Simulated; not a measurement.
**AlC (sextet): correlated methods under varied settings**

What do other methods and options give for AlC (sextet) at this geometry, and how long do they take?

The runs use an electronic-structure code, Gaussian basis; the settings change from run to run.

14 further runs of the same task are left out: 4 that didn't finish, 10 set aside as unsound or not needed.

**1. The system**

The geometry is a PBE0/def2-TZVP stationary point (not a proven minimum) of the parent state, kept for this charge and spin.

2 atoms, charge 0, spin multiplicity 6.

Atoms are counted from 1 here; the program's logs count them from 0.

Bond lengths: Al1–C2 1.967 Å.

**2. CCSDT(Q) on ROHF/STO-3G**

Contents of in.yaml:

```yaml
crystal:
  periodic: [false, false, false]
  atoms:
    - {symbol: Al, position_ang: [0.000000, 0.000000, 0.000000]}
    - {symbol: C, position_ang: [0.000000, 0.000000, 1.966767]}
basis:
  gaussian: {orbitals: STO-3G}
magnetization: {spin_polarized: false, initial_magnetization: 5}
correlation: {method: ccsdt_q, electrons: outside_noble_gas}
scf: {lower_state_search: light}
```

Run with:

```
$ dft run in.yaml --threads 1 --pin off --events-out ev --progress --plain --max-ram 2393MiB
```

Standard output, shortened:

```text
Functional definition: HF
  name "HF"
  cite "Fock, Z. Phys. 61, 126 (1930) doi:10.1007/BF01340294"
  parent pbe
[...]
223 factors; integrals over basis functions are off by at most 2.6e-8 eV
[...]
mean field -7512.53861202 eV, -276.0807018103 hartree, gradient 1.4e-6 eV, S^2 8.750000; 2 other end points of the search recorded, 0 dependent functions left out
6 core orbitals not correlated: weight in the atoms' cores, before any rotation towards them, 1.000 or more for the frozen orbitals, at most 0.000 for the correlated occupied ones
reference -7512.53861202 eV, -276.0807018103 hartree; 6, 1 occupied and 2, 7 virtual orbitals, 223 factors
second order -0.35091217 eV of doubles, -0.01575853 eV of singles
cycle   1  -0.49530920 eV  change   -1.3e-1 eV  update   4.7e-2
[...]
cycle  12  -0.65767470 eV  change    4.7e-8 eV  update   4.7e-7
perturbative correction 0.00000000 eV, 0.0000000000 hartree
Total energy: -7513.19628673 eV, -276.1048709098 hartree
```

It took 0.9 s on 1 thread of Arm Neoverse V1, shared host.

From the report: correlation -0.6577 eV; T1 0.022; largest double amplitude 0.07.

**3. CISDT/6-31G**

Contents of in.yaml:

```yaml
crystal:
  periodic: [false, false, false]
  atoms:
    - {symbol: Al, position_ang: [0.000000, 0.000000, 0.000000]}
    - {symbol: C, position_ang: [0.000000, 0.000000, 1.966767]}
basis:
  gaussian: {orbitals: 6-31G, fitting: {mean_field: def2-universal-jkfit}}
magnetization: {spin_polarized: false, initial_magnetization: 5}
correlation: {active_space: {ras: {orbitals: [1, 5, 10], electrons: 7, max_holes: 3, max_particles: 3}, fixed_orbitals: true}}
```

Same command.

Standard output:

```text
Functional definition: HF
  name "HF"
  cite "Fock, Z. Phys. 61, 126 (1930) doi:10.1007/BF01340294"
  parent pbe
  exchange = exact_x
  correlation = 0
203 factors; integrals over basis functions are off by at most 1.6e-3 eV
mean field evaluation 1: about -7605.0330 eV, gradient 8.5e0 eV
mean field evaluation 2: about -7606.1829 eV, gradient 3.2e0 eV
mean field evaluation 4: about -7606.3381 eV, gradient 6.6e-1 eV
mean field evaluation 8: about -7604.8329 eV, gradient 8.8e0 eV
mean field evaluation 16: about -7606.2688 eV, gradient 1.8e0 eV
mean field -7606.34675845 eV, -279.5280876061 hartree, gradient 2.7e-6 eV, S^2 8.750000; 3 other end points of the search recorded, 0 dependent functions left out
reference -7606.34675845 eV, -279.5280876061 hartree; 12, 7 occupied and 10, 15 virtual orbitals, 203 factors
state -7607.79488821 eV, -279.5813053931 hartree
Total energy: -7607.79488821 eV, -279.5813053931 hartree
```

Wall time 0.93 s (1 thread of Arm Neoverse V1, shared host).

From the report: 6,592 determinants.

**4. CCSD(T) on ROHF/def2-TZVP**

Contents of in.yaml:

```yaml
crystal:
  periodic: [false, false, false]
  atoms:
    - {symbol: Al, position_ang: [0.000000, 0.000000, 0.000000]}
    - {symbol: C, position_ang: [0.000000, 0.000000, 1.966767]}
basis:
  gaussian: {orbitals: def2-TZVP}
magnetization: {spin_polarized: false, initial_magnetization: 5}
hamiltonian: {pseudopotentials: {relativity: scalar}}
correlation: {method: ccsd_t, electrons: outside_noble_gas}
```

Same command.

Standard output, shortened:

```text
Functional definition: HF
  name "HF"
  cite "Fock, Z. Phys. 61, 126 (1930) doi:10.1007/BF01340294"
  parent pbe
[...]
426 factors; integrals over basis functions are off by at most 1.3e-3 eV
[...]
mean field -7618.82260758 eV, -279.9865666050 hartree, gradient 2.7e-6 eV, S^2 8.750000; 3 other end points of the search recorded, 0 dependent functions left out
[...]
determinant -7618.82260758 eV, -279.9865666050 hartree, with singles and doubles -7622.03405887 eV, -280.1045852632 hartree
determinant -7615.83547033 eV, -279.8767913360 hartree, with singles and doubles -7619.36840040 eV, -280.0066241212 hartree
6 core orbitals not correlated: weight in the atoms' cores, before any rotation towards them, 1.000 or more for the frozen orbitals, at most 0.000 for the correlated occupied ones
reference -7618.82260758 eV, -279.9865666050 hartree; 6, 1 occupied and 56, 61 virtual orbitals, 426 factors
second order -2.62370592 eV of doubles, -0.03474217 eV of singles
cycle   1  -3.18456762 eV  change   -2.6e-1 eV  update   1.8e-2
[...]
cycle   9  -3.20328958 eV  change    4.9e-6 eV  update   6.9e-6
perturbative correction -0.12241398 eV, -0.0044986309 hartree
Total energy: -7622.14831114 eV, -280.1087839566 hartree
Relativity: scalar
```

Run time: 2.3 s. Hardware: 1 thread of Arm Neoverse V1, shared host.

From the report: correlation -3.3257 eV; T1 0.026; largest double amplitude 0.03.

**5. BCCD(T) on UHF/cc-pVDZ**

Contents of in.yaml:

```yaml
crystal:
  periodic: [false, false, false]
  atoms:
    - {symbol: Al, position_ang: [0.000000, 0.000000, 0.000000]}
    - {symbol: C, position_ang: [0.000000, 0.000000, 1.966767]}
basis:
  gaussian: {orbitals: cc-pVDZ}
magnetization: {spin_polarized: true, initial_magnetization: 5}
correlation: {method: bccd_t, electrons: outside_noble_gas, diis_vectors: 1}
output: {forces: true}
```

The command is unchanged.

Standard output, shortened:

```text
Functional definition: HF
  name "HF"
  cite "Fock, Z. Phys. 61, 126 (1930) doi:10.1007/BF01340294"
  parent pbe
[...]
315 factors; integrals over basis functions are off by at most 5.9e-4 eV
[...]
mean field -7607.33611841 eV, -279.5644459139 hartree, gradient 2.7e-6 eV, S^2 8.755280; 3 other end points of the search recorded, 0 dependent functions left out
determinant -7607.33611841 eV, -279.5644459139 hartree, with singles and doubles -7609.95447168 eV, -279.6606686218 hartree
determinant -7604.06450388 eV, -279.4442162974 hartree, with singles and doubles -7606.99249442 eV, -279.5518179653 hartree
6 core orbitals not correlated: weight in the atoms' cores, before any rotation towards them, 1.000 or more for the frozen orbitals, at most 0.000 for the correlated occupied ones
reference -7607.33611841 eV, -279.5644459139 hartree; 6, 1 occupied and 20, 25 virtual orbitals, 315 factors
second order -2.06077932 eV of doubles, -0.00000000 eV of singles
cycle   1  -2.61613883 eV  change    2.2e-3 eV  update   5.9e-3
[...]
cycle  12  -2.61459532 eV  change    6.4e-7 eV  update   1.4e-6
perturbative correction -0.07286654 eV, -0.0026777959 hartree
[...]
Total energy: -7610.02358026 eV, -279.6632083155 hartree
Atom 0 at     0.000000     0.000000     0.000000 Å, force     0.000000    -0.000000    -0.330755 eV/Å
Atom 1 at     0.000000     0.000000     1.966767 Å, force    -0.000000    -0.000000     0.330755 eV/Å
Dipole moment:    -0.000000    -0.000000    -0.231131 e Å
```

It took 1.3 s on 1 thread of Arm Neoverse V1, shared host.

From the report: ⟨S²⟩ of the determinant 8.755 (pure sextet: 8.75); correlation -2.6875 eV; largest double amplitude 0.04.

**6. CASSCF(5,7)/6-31++G****

Contents of in.yaml:

```yaml
crystal:
  periodic: [false, false, false]
  atoms:
    - {symbol: Al, position_ang: [0.000000, 0.000000, 0.000000]}
    - {symbol: C, position_ang: [0.000000, 0.000000, 1.966767]}
basis:
  gaussian: {orbitals: "6-31++G**"}
magnetization: {spin_polarized: false, initial_magnetization: 5}
correlation: {active_space: {window: {electrons: 5, orbitals: 7}}}
```

Same command.

Standard output:

```text
Functional definition: HF
  name "HF"
  cite "Fock, Z. Phys. 61, 126 (1930) doi:10.1007/BF01340294"
  parent pbe
  exchange = exact_x
  correlation = 0
348 factors; integrals over basis functions are off by at most 1.1e-3 eV
mean field evaluation 1: about -7605.1073 eV, gradient 9.7e0 eV
mean field evaluation 2: about -7605.1339 eV, gradient 9.7e0 eV
mean field evaluation 4: about -7606.8396 eV, gradient 1.5e0 eV
mean field evaluation 8: about -7606.9004 eV, gradient 4.9e-1 eV
mean field evaluation 16: about -7606.9067 eV, gradient 5.4e-6 eV
mean field evaluation 32: about -7606.9042 eV, gradient 7.2e-1 eV
mean field -7606.90667448 eV, -279.5486641406 hartree, gradient 5.4e-6 eV, S^2 8.750000; 3 other end points of the search recorded, 0 dependent functions left out
reference -7606.90667448 eV, -279.5486641406 hartree; 12, 7 occupied and 30, 35 virtual orbitals, 348 factors
state -7607.04491117 eV, -279.5537442453 hartree
Total energy: -7607.04491117 eV, -279.5537442453 hartree
```

It took 0.87 s on 1 thread of Arm Neoverse V1, shared host.

From the report: 21 determinants; active occupations 1.00, 1.00, 1.00, 1.00, 1.00, 0.00, 0.00.

**7. CCSDT(Q)/B/def2-mTZVP**

Contents of in.yaml:

```yaml
crystal:
  periodic: [false, false, false]
  atoms:
    - {symbol: Al, position_ang: [0.000000, 0.000000, 0.000000]}
    - {symbol: C, position_ang: [0.000000, 0.000000, 1.966767]}
basis:
  gaussian: {orbitals: def2-mTZVP}
magnetization: {spin_polarized: false, initial_magnetization: 5}
hamiltonian: {xc: {name: B3LYP}}
correlation: {method: ccsdt_q_b, electrons: valence, diis_vectors: 2}
accuracy: high
scf: {omitted_lower_state_checks: [cluster_reference]}
output: {forces: true}
```

The command is unchanged.

Standard output, shortened:

```text
Functional definition: B3LYP
  name "B3LYP"
  cite "Stephens, Devlin, Chabalowski & Frisch, J. Phys. Chem. 98, 11623 (1994) doi:10.1021/j100096a001"
  cite "Becke, Phys. Rev. A 38, 3098 (1988) doi:10.1103/PhysRevA.38.3098"
  cite "Lee, Yang & Parr, Phys. Rev. B 37, 785 (1988) doi:10.1103/PhysRevB.37.785"
  cite "Vosko, Wilk & Nusair, Can. J. Phys. 58, 1200 (1980) doi:10.1139/p80-159"
[...]
693 factors; integrals over basis functions are off by at most 3.2e-9 eV
[...]
mean field -7625.18273269 eV, -280.2202968920 hartree, gradient 3.3e-8 eV, S^2 8.750000; 2 other end points of the search recorded, 0 dependent functions left out
6 core orbitals not correlated: weight in the atoms' cores, before any rotation towards them, 1.000 or more for the frozen orbitals, at most 0.000 for the correlated occupied ones
reference -7607.15287877 eV, -279.5577119813 hartree; 6, 1 occupied and 29, 34 virtual orbitals, 693 factors
second order -2.27710390 eV of doubles, -0.19343340 eV of singles
cycle   1  -2.72848029 eV  change   -2.6e-1 eV  update   4.7e-2
[...]
cycle  31  -2.92742696 eV  change  -1.6e-11 eV  update  4.9e-10
perturbative correction -0.00367205 eV, -0.0001349452 hartree
[...]
Total energy: -7610.08397778 eV, -279.6654278832 hartree
Atom 0 at     0.000000     0.000000     0.000000 Å, force     0.000000    -0.000000     0.126888 eV/Å
Atom 1 at     0.000000     0.000000     1.966767 Å, force    -0.000000     0.000000    -0.126888 eV/Å
Dipole moment:    -0.000000     0.000000    -0.298035 e Å
Checks for a lower state left out: cluster_reference
```

Wall time 68 s (1 thread of Arm Neoverse V1, shared host); peak memory 0.88 GiB.

From the report: correlation -2.9311 eV; T1 0.019; largest double amplitude 0.05. The orbitals are Kohn-Sham ones, so correlation energy and T1 don't compare with those on Hartree-Fock orbitals.

**8. All runs side by side**

| level | correlated | functions | energy (eV) | time |
| --- | --- | --- | --- | --- |
| CCSDT(Q) on ROHF/STO-3G | outside noble gas | 14 | -7513.1963 | 0.9 s |
| CISDT/6-31G | outside noble gas | 22 | -7607.7949 | 0.93 s |
| CCSD(T) on ROHF/def2-TZVP (relativity set) | outside noble gas | 68 | -7622.1483 | 2.3 s |
| BCCD(T) on UHF/cc-pVDZ | outside noble gas | 32 | -7610.0236 | 1.3 s |
| CASSCF(5,7)/6-31++G** |  | 42 | -7607.0449 | 0.87 s |
| CCSDT(Q)/B/def2-mTZVP (on B3LYP orbitals) | valence | 41 | -7610.0840 | 68 s |

**9. Results**

| quantity | value |
| --- | --- |
| runs | 6 |
| quickest | CASSCF(5,7)/6-31++G**, 0.87 s |
| slowest | CCSDT(Q)/B/def2-mTZVP (on B3LYP orbitals), 68 s |

What this shows: Total energies in different bases, with other cores or another treatment of relativity can't be set against each other. CCSDT(Q)/B/def2-mTZVP (on B3LYP orbitals) took 78 times as long as CASSCF(5,7)/6-31++G**; the jobs differ in more than the method.
